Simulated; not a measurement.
# One shape, several levels: NH (SMILES [NH])

Wanted: a comparison of 5 runs (UHF/3-21G, U-revPBE/3-21G, UB2PLYP/6-311G**, UMP2/3-21G, UBCCD(T)/6-311G**) of NH. 

Program for the calculation: unnamed code.

56 further runs of the same task are left out: 56 set aside as unsound or not needed.

**Experimental background.**

Q: What is the bond length?
A: The isotope-independent Born–Oppenheimer equilibrium distance is 103.606721 ± 0.000013 pm, derived from a Dunham analysis of rotational and ro-vibrational data for NH, ¹⁵NH, ND and ¹⁵ND [1].

Q: What are the rotational constants of ¹⁵ND?
A: Millimetre and submillimetre-wave spectroscopy of a discharge in ¹⁵N₂, D₂ and argon, in a cell cooled by liquid nitrogen, gives B₀ = 261083.4809 ± 0.0096 MHz and B₁ = 253597.797 ± 0.024 MHz, with 1σ statistical errors [1]. Zero-point motion places B₀ about 1.4 % below the equilibrium constant, as half the step from B₀ to B₁ shows.

Q: How large is the spin-spin splitting?
A: For ¹⁵ND in v = 0, the same spectra give the electron spin-spin parameter λ₀ = 27544.852 ± 0.022 MHz [1]; the zero-field splitting D is 2λ.

Q: What are the hyperfine constants?
A: In v = 0 of ¹⁵ND, the Fermi contact constants b_F are −26.519 ± 0.020 MHz for ¹⁵N and −10.062 ± 0.021 MHz for D, and the dipolar constants c are 95.154 ± 0.056 MHz and 14.236 ± 0.078 MHz [1]. The deuterium quadrupole coupling eQq is 0.271 ± 0.093 MHz [1], so its 1σ error is about a third of the value.

Q: Where does NH emit?
A: A peak at 336.0 nm in the optical emission of an Ar/H₂/N₂ hollow cathode discharge is attributed, with reference to earlier work, to the A ³Π–X ³Σ⁻ band [2]. It is the position of an emission band, not a vertical excitation energy.

Sources

[1] "The rotational spectrum of $^{15}$ND. Isotopic-independent Dunham-type analysis of the imidogen radical" (2018, arXiv:1811.02370)
[2] "Generation of Ammonia in a Pulsed Hollow Cathode Discharge Operated in an Ar/H2/N2 Gas Mixture Detected by Fourier Transform Infrared" (2024, doi:10.1021/acssuschemeng.4c08054)

The runs below aren't set against these values.

## 1. Starting point

The species is NH (2 atoms), meant as a triplet with charge 0. SMILES: `[NH]`. The H2–N1 distance was set to 2.072 Å, away from the relaxed value.

## 2. The energy at UHF/3-21G (run 1)

input.yaml

```yaml
crystal:
  periodic: [false, false, false]
  atoms:
    - {symbol: N, position_ang: [0.000000, 0.000000, -1.036190]}
    - {symbol: H, position_ang: [0.000000, 0.000000, 1.036210]}
basis:
  gaussian:
    orbitals: 3-21G.json
magnetization:
  spin_polarized: true
  initial_magnetization: 2
hamiltonian:
  xc: hf
accuracy: high
```

The basis set 3-21G is read from a file made from the Basis Set Exchange's data (not shown).

Started as:

```bash
$ dft run input.yaml --threads 1 --pin off --max-ram 2610MiB --events-out events.jsonl --progress --plain --runs-dir runs
```

What it wrote:

```text
Warning: RAYON_NUM_THREADS=1 ignored (pool sized by the plan → 1); use --threads N
Functional definition: HF
  name "HF"
  exchange = exact_x
  correlation = 0
207 factors; integrals over basis functions are off by at most 3.5e-9 eV
mean field evaluation 1: about -1483.1394 eV, gradient 6.8e0 eV
mean field evaluation 2: about -1483.1398 eV, gradient 6.8e0 eV
mean field evaluation 4: about -1485.0697 eV, gradient 4.6e0 eV
mean field evaluation 8: about -1485.8257 eV, gradient 1.3e-3 eV
mean field evaluation 16: about -1485.8233 eV, gradient 1.4e-1 eV
mean field -1485.82570997 eV, -54.6030877125 hartree, gradient 3.0e-8 eV, S^2 2.903152; 1 other end points of the search recorded, 0 dependent functions left out
reference -1485.82570997 eV, -54.6030877125 hartree; 5, 3 occupied and 6, 8 virtual orbitals, 207 factors
Total energy: -1485.82570997 eV, -54.6030877125 hartree
```

It took 0.06 s on 1 thread of Arm Neoverse V1, shared host.

## 3. The energy at U-revPBE/3-21G (run 2)

molecule.yaml

```yaml
crystal:
  periodic: [false, false, false]
  atoms:
    - symbol: N
      position_ang: [0.000000, 0.000000, -1.036190]
    - symbol: H
      position_ang: [0.000000, 0.000000, 1.036210]
basis:
  gaussian:
    orbitals: 3-21G.json
magnetization:
  spin_polarized: true
  initial_magnetization: 2
hamiltonian:
  xc: {name: revPBE}
accuracy: high
```

The basis set 3-21G is read from a file made from the Basis Set Exchange's data (not shown).

Started as:

```bash
$ dft run molecule.yaml --threads 1 --pin off --max-ram 2610MiB --events-out events.jsonl --progress --plain --runs-dir runs
```

What it wrote:

```text
Warning: RAYON_NUM_THREADS=1 ignored (pool sized by the plan → 1); use --threads N
Functional definition: revPBE
  name "revPBE"
  parameter kappa = 1.245
  parameter beta = 0.06672455060314922
  exchange = pbe_x(kappa = kappa, mu = beta*pi^2/3)
  correlation = pbe_c(beta = beta)
207 factors; integrals over basis functions are off by at most 3.5e-9 eV
mean field evaluation 1: about -1489.9894 eV, gradient 1.0e1 eV
mean field evaluation 2: about -1482.3248 eV, gradient 2.7e1 eV
mean field evaluation 4: about -1490.9507 eV, gradient 9.3e-1 eV
mean field evaluation 8: about -1491.0495 eV, gradient 3.0e-2 eV
mean field evaluation 16: about -1491.0495 eV, gradient 1.5e-6 eV
mean field evaluation 32: about -1491.0495 eV, gradient 3.2e-4 eV
mean field -1491.04948403 eV, -54.7950578683 hartree, gradient 2.1e-8 eV, S^2 2.582180; 1 other end points of the search recorded, 0 dependent functions left out
reference -1491.04948528 eV, -54.7950579145 hartree; 5, 3 occupied and 6, 8 virtual orbitals, 207 factors
Total energy: -1491.04948528 eV, -54.7950579145 hartree
```

It took 0.64 s on 1 thread of Arm Neoverse V1, shared host.

Runs 3 to 4 aren't shown in full; the table further down has their settings and results.

## 4. The energy at UBCCD(T)/6-311G(d,p) (run 5)

input.yaml

```yaml
crystal:
  periodic: [false, false, false]
  atoms:
    - {symbol: "N", position_ang: [0.000000, 0.000000, -1.036190]}
    - {symbol: H, position_ang: [0.000000, 0.000000, 1.036210]}
basis:
  gaussian: {orbitals: 6-311G_st__st_.json}
magnetization: {spin_polarized: true, initial_magnetization: 2}
correlation: {method: bccd_t, frozen_orbitals: {H: 0, "N": 1}}
accuracy: high
scf: {omitted_lower_state_checks: [cluster_reference, increment]}
```

The basis set 6-311G** is read from a file made from the Basis Set Exchange's data (not shown).

Started as:

```bash
$ dft run input.yaml --threads 1 --pin off --max-ram 2610MiB --events-out events.jsonl --progress --plain --runs-dir runs
```

What it wrote:

```text
Warning: RAYON_NUM_THREADS=1 ignored (pool sized by the plan → 1); use --threads N
[... 13 lines left out ...]
1 core orbitals not correlated: weight in the atoms' cores, before any rotation towards them, 1.000 or more for the frozen orbitals, at most 0.000 for the correlated occupied ones
[... 42 lines left out ...]
Total energy: -1496.62105224 eV, -54.9998092236 hartree
Checks for a lower state left out: cluster_reference, increment
```

It took 0.64 s on 1 thread of Arm Neoverse V1, shared host.

## 5. All runs side by side

```tsv
run	level	frozen core orbitals	energy (Eh)	⟨S²⟩	wall time
1	UHF/3-21G	–	-54.603088	2.903	0.06 s
2	U-revPBE/3-21G	–	-54.795058	2.582	0.64 s
3	UB2PLYP/6-311G**	1	-55.067996	2.814	0.92 s
4	UMP2/3-21G	1	-54.631262	2.903	0.08 s
5	UBCCD(T)/6-311G**	1	-54.999809	2.906	0.64 s
```

## 6. What came out

| quantity | value |
| --- | --- |
| run 5: total energy | -54.99981 Eh |
| run 5: correlation energy (1 core orbital frozen) | -102.3 mEh |
| run 5: (T) correction | -2.63 mEh |
| run 5: ⟨S²⟩ of the reference determinant | 2.906 |

**Reading.** Totals of different functionals can't be ranked against each other. Spin contamination of the reference: run 5 ⟨S²⟩ = 2.91, run 1 ⟨S²⟩ = 2.90, run 4 ⟨S²⟩ = 2.90, run 3 ⟨S²⟩ = 2.81, run 2 ⟨S²⟩ = 2.58. Where it is this large, the reference is a mixture of spin states, and values that rest on it are in doubt. All runs together took 2.3 s, the longest 0.92 s.
